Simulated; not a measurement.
**NH3 (singlet): correlated methods under varied settings**

What do other methods and options give for NH3 (singlet) at this geometry, and how long do they take?

The runs use an electronic-structure code, Gaussian basis; the settings change from run to run.

26 further runs of the same task are left out: 7 for a known fault of the program, 9 that didn't finish, 10 set aside as unsound or not needed. Runs told in other sessions of the task aren't counted.

## (1) The geometry

The geometry is a PBE0/def2-TZVPD stationary point (not a proven minimum) of the parent state, kept for this charge and spin.

4 atoms, charge 0, spin multiplicity 1.

Atoms are counted from 1 here; the program's logs count them from 0.

Bond lengths: N1–H2 1.023 Å, N1–H3 1.023 Å, N1–H4 1.023 Å. Angles: H2–N1–H3 105.5°, H2–N1–H4 105.5°, H3–N1–H4 105.5°.

## (2) HF/def2-TZVP

in.yaml

```yaml
crystal:
  periodic: [false, false, false]
  atoms:
    - {symbol: N, position_ang: [0.001986, 0.002583, -0.071414]}
    - {symbol: H, position_ang: [0.931127, -0.002562, 0.357291]}
    - {symbol: H, position_ang: [-0.488328, 0.797474, 0.346746]}
    - {symbol: H, position_ang: [-0.470402, -0.830804, 0.288354]}
basis:
  gaussian: {orbitals: def2-TZVP}
magnetization: {spin_polarized: false}
hamiltonian: {xc: hf, pseudopotentials: {relativity: none}}
scf: {lower_state_search: full}
output: {forces: true, orbitals: {seedname: orbitals}}
```

Started as:

```sh
> dft run in.yaml --threads 1 --pin off --events-out ev --progress --plain --max-ram 2393MiB
```

Output:

```text
Functional definition: HF
  name "HF"
  cite "Fock, Z. Phys. 61, 126 (1930) doi:10.1007/BF01340294"
  parent pbe
  exchange = exact_x
  correlation = 0
314 factors; their error is unknown
mean field evaluation 1: about -1527.9785 eV, gradient 3.0e1 eV
mean field evaluation 2: about -1529.2424 eV, gradient 1.6e1 eV
mean field evaluation 4: about -1529.7280 eV, gradient 2.8e-1 eV
mean field evaluation 8: about -1529.7478 eV, gradient 2.2e-1 eV
mean field -1529.74792459 eV, -56.2171993283 hartree, gradient 1.4e-5 eV, S^2 0.000000; 0 other end points of the search recorded, 0 dependent functions left out
the calculation of the forces begins
reference -1529.74792459 eV, -56.2171993283 hartree; 5, 5 occupied and 44, 44 virtual orbitals, 314 factors
Total energy: -1529.74792459 eV, -56.2171993283 hartree
Atom 0 at     0.001986     0.002583    -0.071414 Å, force    -0.039503    -0.051371     1.420308 eV/Å
Atom 1 at     0.931127    -0.002562     0.357291 Å, force    -0.826063     0.008732    -0.497082 eV/Å
Atom 2 at    -0.488328     0.797474     0.346746 Å, force     0.440782    -0.705289    -0.487670 eV/Å
Atom 3 at    -0.470402    -0.830804     0.288354 Å, force     0.424784     0.747928    -0.435556 eV/Å
Dipole moment:    -0.010522    -0.013682     0.378305 e Å
```

Wall time 0.18 s (1 thread of Intel Xeon at 2.80GHz, shared host).

## (3) MP2 on RHF/aug-cc-pVDZ

in.yaml: that of step 2 with these lines changed.

```diff
@@ -8,6 +8,5 @@
 basis:
-  gaussian: {orbitals: def2-TZVP}
+  gaussian: {orbitals: aug-cc-pVDZ}
 magnetization: {spin_polarized: false}
-hamiltonian: {xc: hf, pseudopotentials: {relativity: none}}
-scf: {lower_state_search: full}
-output: {forces: true, orbitals: {seedname: orbitals}}
+correlation: {method: mp2, electrons: valence}
+accuracy: high
```

Launched as before.

Output:

```text
Functional definition: HF
  name "HF"
  cite "Fock, Z. Phys. 61, 126 (1930) doi:10.1007/BF01340294"
  parent pbe
  exchange = exact_x
  correlation = 0
968 factors; integrals over basis functions are off by at most 2.9e-9 eV
mean field evaluation 1: about -1527.4479 eV, gradient 3.1e1 eV
mean field evaluation 2: about -1527.4471 eV, gradient 3.1e1 eV
mean field evaluation 4: about -1529.3922 eV, gradient 1.6e0 eV
mean field evaluation 8: about -1529.4044 eV, gradient 4.8e-3 eV
mean field -1529.40439695 eV, -56.2045749204 hartree, gradient 1.9e-8 eV, S^2 0.000000; 0 other end points of the search recorded, 0 dependent functions left out
1 core orbitals not correlated: weight in the atoms' cores, before any rotation towards them, 1.000 or more for the frozen orbitals, at most 0.000 for the correlated occupied ones
reference -1529.40439695 eV, -56.2045749204 hartree; 4, 4 occupied and 45, 45 virtual orbitals, 968 factors
second order -5.44976471 eV of doubles, -0.00000000 eV of singles
Total energy: -1534.85416166 eV, -56.4048500796 hartree
```

Wall time 0.54 s (1 thread of Intel Xeon at 2.80GHz, shared host).

## (4) BCCD on RHF/pcseg-2

in.yaml: that of step 3 with these lines changed.

```diff
@@ -8,5 +8,4 @@
 basis:
-  gaussian: {orbitals: aug-cc-pVDZ}
+  gaussian: {orbitals: pcseg-2, fitting: {mean_field: def2-universal-jkfit}}
 magnetization: {spin_polarized: false}
-correlation: {method: mp2, electrons: valence}
-accuracy: high
+correlation: {method: bccd, electrons: outside_noble_gas}
```

Same command.

Output, cut to the lines that bear on the results:

```text
Functional definition: HF
  name "HF"
  cite "Fock, Z. Phys. 61, 126 (1930) doi:10.1007/BF01340294"
  parent pbe
[...]
131 factors; integrals over basis functions are off by at most 9.6e-1 eV
[...]
mean field -1529.75668186 eV, -56.2175211521 hartree, gradient 5.5e-7 eV, S^2 0.000000; 0 other end points of the search recorded, 0 dependent functions left out
1 core orbitals not correlated: weight in the atoms' cores, before any rotation towards them, 1.000 or more for the frozen orbitals, at most 0.000 for the correlated occupied ones
reference -1529.75668186 eV, -56.2175211521 hartree; 4, 4 occupied and 67, 67 virtual orbitals, 131 factors
second order -6.34877205 eV of doubles, -0.00000000 eV of singles
cycle   1  -6.55070609 eV  change   -2.0e-1 eV  update   4.1e-2
[...]
cycle   9  -6.69950865 eV  change    3.8e-6 eV  update   4.0e-6
Total energy: -1536.45619051 eV, -56.4637235537 hartree
```

Wall time 0.63 s (1 thread of Intel Xeon at 2.80GHz, shared host).

From the report: correlation -6.6995 eV; largest double amplitude 0.04.

## (5) NEVPT4(SD)(2,2)/STO-3G

in.yaml: that of step 4 with these lines changed.

```diff
@@ -8,4 +8,4 @@
 basis:
-  gaussian: {orbitals: pcseg-2, fitting: {mean_field: def2-universal-jkfit}}
-magnetization: {spin_polarized: false}
-correlation: {method: bccd, electrons: outside_noble_gas}
+  gaussian: {orbitals: STO-3G}
+correlation: {method: fic_nevpt4_sd, electrons: valence, active_space: {window: {electrons: 2, orbitals: 2}, states: [{multiplicity: 1, weights: [1, 1]}, {multiplicity: 3, weights: [1]}]}}
+accuracy: high
```

Same command.

Output, cut to the lines that bear on the results:

```text
Functional definition: HF
  name "HF"
  cite "Fock, Z. Phys. 61, 126 (1930) doi:10.1007/BF01340294"
  parent pbe
[...]
108 factors; integrals over basis functions are off by at most 1.0e-8 eV
[...]
mean field -1509.01042094 eV, -55.4551101257 hartree, gradient 6.8e-9 eV, S^2 0.000000; 0 other end points of the search recorded, 0 dependent functions left out
reference -1509.01042094 eV, -55.4551101257 hartree; 5, 5 occupied and 3, 3 virtual orbitals, 108 factors
state -1508.80223979 eV, -55.4474596093 hartree
state -1494.10499243 eV, -54.9073457311 hartree
state -1508.80223979 eV, -55.4474596093 hartree; corrected -1510.78093408 eV, -55.5201752833 hartree
state -1494.10499243 eV, -54.9073457311 hartree; corrected -1496.41731738 eV, -54.9923221055 hartree
state -1495.98223336 eV, -54.9763330629 hartree
state -1495.98223336 eV, -54.9763330629 hartree; corrected -1497.75190173 eV, -55.0413671757 hartree
Total energy: -1501.65005106 eV, -55.1846215215 hartree
```

It took 0.21 s on 1 thread of Intel Xeon at 2.80GHz, shared host.

From the report: 4 determinants; active occupations (of the averaged states) 1.33, 0.67.

## (6) CISD/def2-SVPD

in.yaml

```yaml
crystal:
  periodic: [false, false, false]
  atoms:
    - {symbol: N, position_ang: [0.001986, 0.002583, -0.071414]}
    - {symbol: H, position_ang: [0.931127, -0.002562, 0.357291]}
    - {symbol: H, position_ang: [-0.488328, 0.797474, 0.346746]}
    - {symbol: H, position_ang: [-0.470402, -0.830804, 0.288354]}
basis:
  gaussian: {orbitals: def2-SVPD}
correlation: {active_space: {ras: {orbitals: [4, 0, 39], electrons: 8, max_holes: 2, max_particles: 2}, fixed_orbitals: true}}
accuracy: high
```

Same command.

Output:

```text
Functional definition: HF
  name "HF"
  cite "Fock, Z. Phys. 61, 126 (1930) doi:10.1007/BF01340294"
  parent pbe
  exchange = exact_x
  correlation = 0
880 factors; integrals over basis functions are off by at most 2.9e-9 eV
mean field evaluation 1: about -1526.6239 eV, gradient 2.6e1 eV
mean field evaluation 2: about -1526.6239 eV, gradient 2.6e1 eV
mean field evaluation 4: about -1528.0854 eV, gradient 1.5e0 eV
mean field evaluation 8: about -1528.0957 eV, gradient 4.7e-3 eV
mean field -1528.09567641 eV, -56.1564803278 hartree, gradient 7.2e-9 eV, S^2 0.000000; 0 other end points of the search recorded, 0 dependent functions left out
reference -1528.09567641 eV, -56.1564803278 hartree; 5, 5 occupied and 39, 39 virtual orbitals, 880 factors
state -1533.68282337 eV, -56.3618041912 hartree
Total energy: -1533.68282337 eV, -56.3618041912 hartree
```

It took 1 s on 1 thread of Intel Xeon at 2.80GHz, shared host.

From the report: 16,951 determinants.

## (7) MRCISD+Q(4,7)/6-31G*

in.yaml: that of step 6 with these lines changed.

```diff
@@ -8,4 +8,3 @@
 basis:
-  gaussian: {orbitals: def2-SVPD}
-correlation: {active_space: {ras: {orbitals: [4, 0, 39], electrons: 8, max_holes: 2, max_particles: 2}, fixed_orbitals: true}}
-accuracy: high
+  gaussian: {orbitals: "6-31G*"}
+correlation: {method: fic_mrcisd_q, electrons: outside_noble_gas, active_space: {window: {electrons: 4, orbitals: 7}}}
```

The command is unchanged.

Output, cut to the lines that bear on the results:

```text
Functional definition: HF
  name "HF"
  cite "Fock, Z. Phys. 61, 126 (1930) doi:10.1007/BF01340294"
  parent pbe
[...]
234 factors; integrals over basis functions are off by at most 5.7e-4 eV
[...]
mean field -1528.82395937 eV, -56.1832442328 hartree, gradient 1.4e-6 eV, S^2 0.000000; 0 other end points of the search recorded, 0 dependent functions left out
reference -1528.82395937 eV, -56.1832442328 hartree; 5, 5 occupied and 16, 16 virtual orbitals, 234 factors
state -1530.48506245 eV, -56.2442886449 hartree
contracted CI cycle   1: correlation 0.00000000 eV, 0.0000000000 hartree, residual 1.80e1 eV
contracted CI cycle   2: correlation -3.22212271 eV, -0.1184108254 hartree, residual 3.38e0 eV
contracted CI cycle   3: correlation -3.35261738 eV, -0.1232064163 hartree, residual 8.52e-1 eV
contracted CI cycle   4: correlation -3.36145652 eV, -0.1235312486 hartree, residual 2.48e-1 eV
contracted CI cycle   5: correlation -3.36221541 eV, -0.1235591374 hartree, residual 7.77e-2 eV
contracted CI cycle   6: correlation -3.36229490 eV, -0.1235620586 hartree, residual 2.62e-2 eV
contracted CI cycle   7: correlation -3.36230397 eV, -0.1235623920 hartree, residual 8.55e-3 eV
contracted CI cycle   8: correlation -3.36230485 eV, -0.1235624243 hartree, residual 2.45e-3 eV
contracted CI cycle   9: correlation -3.36230493 eV, -0.1235624271 hartree, residual 7.71e-4 eV
state -1530.48506245 eV, -56.2442886449 hartree; corrected -1533.98245635 eV, -56.3728155001 hartree
Total energy: -1533.98245635 eV, -56.3728155001 hartree
```

Wall time 2 s (1 thread of Intel Xeon at 2.80GHz, shared host).

From the report: 225 determinants; active occupations 1.97, 1.97, 0.02, 0.02, 0.00, 0.00, 0.00.

## (8) The runs in one table

Where basis and cores are those of an earlier RCCSDT(Q)/aug-cc-pVDZ run (-1535.4357 eV), and the records show the same count of frozen orbitals and kind of state, the miss against it is given; a blank cell means that this couldn't be shown.

```csv
level,correlated,functions,energy (eV),from RCCSDT(Q) (meV),time
HF/def2-TZVP,,49,-1529.7479,,0.18 s
MP2 on RHF/aug-cc-pVDZ,valence,50,-1534.8542,581.5,0.54 s
BCCD on RHF/pcseg-2,outside noble gas,72,-1536.4562,,0.63 s
"NEVPT4(SD)(2,2)/STO-3G (mean of several states)",valence,8,-1501.6501,,0.21 s
CISD/def2-SVPD,outside noble gas,44,-1533.6828,,1 s
"MRCISD+Q(4,7)/6-31G*",outside noble gas,21,-1533.9825,,2 s
```

## (9) Outcome

| quantity | value |
| --- | --- |
| runs | 6 |
| quickest | HF/def2-TZVP, 0.18 s |
| slowest | MRCISD+Q(4,7)/6-31G*, 2 s |

In words: Total energies in different bases, with other cores or another treatment of relativity can't be set against each other. MRCISD+Q(4,7)/6-31G* took 11 times as long as HF/def2-TZVP; the jobs differ in more than the method.
